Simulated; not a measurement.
# BH3O (triplet): trial inputs and their diagnosis at distance B1–H4 along a hydrogen transfer = 1.280 Å

2 inputs are run for BH3O (triplet) as typed; the log has to tell whether the result can be used and what must change.

Program: an electronic-structure code, Gaussian basis. Level of theory: the settings change from run to run. These are calculated values, not measurements.

## (1) The system

The geometry derives from fragments relaxed apart (PBE0/def2-TZVP) and kept rigid, so it is no stationary point. A hydrogen atom is moved between rigid fragments.

5 atoms, charge 0, spin multiplicity 3.

Atoms are counted from 1 here; the program's logs count them from 0.

Bond lengths: B1–H2 1.193 Å, B1–H3 1.193 Å, B1–H4 1.280 Å. Angles: H2–B1–H3 120.0°, H2–B1–H4 120.0°, H3–B1–H4 120.0°.

As a file:

```xyz
5
charge 0, multiplicity 3
B    -1.4986    0.0000    0.0000
H    -2.0953    1.0336    0.0000
H    -2.0953   -1.0336    0.0000
H    -0.2186    0.0000    0.0000
O     1.2904    0.0000    0.0000
```

## (2) Try 1

File in.yaml:

```yaml
crystal:
  periodic: [false, false, false]
  atoms:
    - {symbol: B, position_ang: [-1.498599, 0.000000, 0.000000]}
    - {symbol: H, position_ang: [-2.095333, 1.033571, 0.000000]}
    - {symbol: H, position_ang: [-2.095333, -1.033571, 0.000000]}
    - {symbol: H, position_ang: [-0.218599, 0.000000, 0.000000]}
    - {symbol: O, position_ang: [1.290401, 0.000000, 0.000000]}
basis:
  gaussian: {orbitals: 6-31G}
magnetization: {spin_polarized: false, initial_magnetization: 2}
correlation: {active_space: {window: {electrons: 2, orbitals: 3}, states: [{multiplicity: 3, weights: [1, 1, 1, 1]}]}}
```

Run with:

```
$ dft run in.yaml --threads 1 --pin off --events-out ev --progress --plain --max-ram 2393MiB
```

Output:

```text
Functional definition: HF
  name "HF"
  cite "Fock, Z. Phys. 61, 126 (1930) doi:10.1007/BF01340294"
  parent pbe
  exchange = exact_x
  correlation = 0
480 factors; integrals over basis functions are off by at most 1.1e-7 eV
mean field evaluation 1: about -2744.0289 eV, gradient 2.8e1 eV
mean field evaluation 2: about -2744.0261 eV, gradient 2.8e1 eV
mean field evaluation 4: about -2750.5789 eV, gradient 6.8e0 eV
mean field evaluation 8: about -2751.6771 eV, gradient 6.7e-1 eV
mean field evaluation 16: about -2751.6816 eV, gradient 1.6e-6 eV
mean field evaluation 32: about -2751.6718 eV, gradient 2.5e-6 eV
mean field evaluation 64: about -2751.6812 eV, gradient 2.7e-2 eV
mean field evaluation 96: about -2751.6816 eV, gradient 7.2e-2 eV
mean field evaluation 128: about -2751.3495 eV, gradient 2.5e0 eV
mean field evaluation 160: about -2751.4999 eV, gradient 2.9e0 eV
mean field evaluation 192: about -2751.6816 eV, gradient 1.5e-4 eV
mean field -2751.68158726 eV, -101.1224331751 hartree, gradient 1.8e-6 eV, S^2 2.000000; 18 other end points of the search recorded, 0 dependent functions left out
reference -2751.68158726 eV, -101.1224331751 hartree; 9, 7 occupied and 15, 17 virtual orbitals, 480 factors
Error: 4 states are sought, and the space of determinants holds 3 states of this symmetry and spin
```

Wall time 0.51 s (1 thread of Arm Neoverse V1, shared host).

Diagnosis: The run stopped with an error. It says: «4 states are sought, and the space of determinants holds 3 states of this symmetry and spin». Cure: ask for fewer states or enlarge the space.

## (3) Try 2

File in.yaml:

```yaml
crystal:
  periodic: [false, false, false]
  atoms:
    - {symbol: B, position_ang: [-1.498599, 0.000000, 0.000000]}
    - {symbol: H, position_ang: [-2.095333, 1.033571, 0.000000]}
    - {symbol: H, position_ang: [-2.095333, -1.033571, 0.000000]}
    - {symbol: H, position_ang: [-0.218599, 0.000000, 0.000000]}
    - {symbol: O, position_ang: [1.290401, 0.000000, 0.000000]}
basis:
  gaussian: {orbitals: def2-mTZVP}
magnetization: {spin_polarized: false, initial_magnetization: 2}
correlation: {method: mrci, electrons: outside_noble_gas}
```

Same command.

Output:

```text
Error: YAML parse error: error: line 12 column 23: unknown variant `mrci`, expected one of mp2, rpa, ccsd, ccsd_t, bccd, bccd_t, ccsdt, ccsdt_q, ccsdt_q_b, ccsdtq, fci, sc_nevpt2, fic_nevpt4_sd, fic_mrcisd_q, fic_mrcisd_q_relaxed
  --> <input>:12:23
   |
10 |   gaussian: {orbitals: def2-mTZVP}
11 | magnetization: {spin_polarized: false, initial_magnetization: 2}
12 | correlation: {method: mrci, electrons: outside_noble_gas}
   |                       ^ unknown variant `mrci`, expected one of mp2, rpa, ccsd, ccsd_t, bccd, bccd_t, ccsdt, ccsdt_q, ccsdt_q_b, ccsdtq, fci, sc_nevpt2, fic_nevpt4_sd, fic_mrcisd_q, fic_mrcisd_q_relaxed
```

Wall time 0.03 s (1 thread of Arm Neoverse V1, shared host).

What is wrong: The run was refused. The method's name isn't one that the program knows. Fix: name one from the list in the message.

## (4) Summary

```
try              level                ended                                                                                        cause    time
  1  CASSCF(2,3)/6-31G  stopped by an error  4 states are sought, and the space of determinants holds 3 states of this symmetry and spin  0.51 s
  2  'mrci'/def2-mTZVP              refused                                           the method's name isn't one that the program knows  0.03 s
```

1 stopped by an error, 1 refused.
